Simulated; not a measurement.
According to plane-wave PAW PBE, Co$_{2}$Si in the orthorhombic phase (Pnma; Co on 4c, Co on 4c, Si on 4c) relaxes to a = 4.881 Å, b = 3.712 Å, c = 7.040 Å. Against the elements it lies at -0.44 eV/atom, with no fitted shifts.

Electronic character: metallic (no gap). The magnetic state found is ferromagnetic. The net moment is 0.19 μB per atom.

Measured, for comparison: ΔH_f (eV/atom) -0.39 [room temperature; 298 K; as given in Amanda Wang, Ryan Kingsbury, Matthew McDermott et al., Scientific Reports (2021), doi:10.1038/s41598-021-94550-5] against -0.44. The calculation is for a static lattice.

The PBE relaxation kept the symmetry of its start. Spin order of the final state: ferromagnetic, the only order run, not a proven ground state. The references are the lowest solids computed at this level, not always the standard phases.

Potentials: the earlier of the program's two PAW sets.
